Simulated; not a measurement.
**Question.** V (bcc (W type), space group No. 229) is relaxed with PBE+D3(BJ) in a plane-wave PAW code. What lattice parameters of the conventional cell result?

**Answer.** a = 2.950 Å.

Measured, for comparison: a (Å) 3.021 [static lattice; 0 K; as given in Daniel Mejia-Rodriguez, S. B. Trickey, Physical review. B. (2018), arXiv:1807.09216] against 2.950. The calculation is for a static lattice.

Space group Im-3m (bcc (W type)). The PBE+D3(BJ) relaxation kept the symmetry of its start. The workflow began spin-polarised and lost its moments. The pairwise dispersion correction was not fitted to metals.

Potentials: the later of the program's two PAW sets.
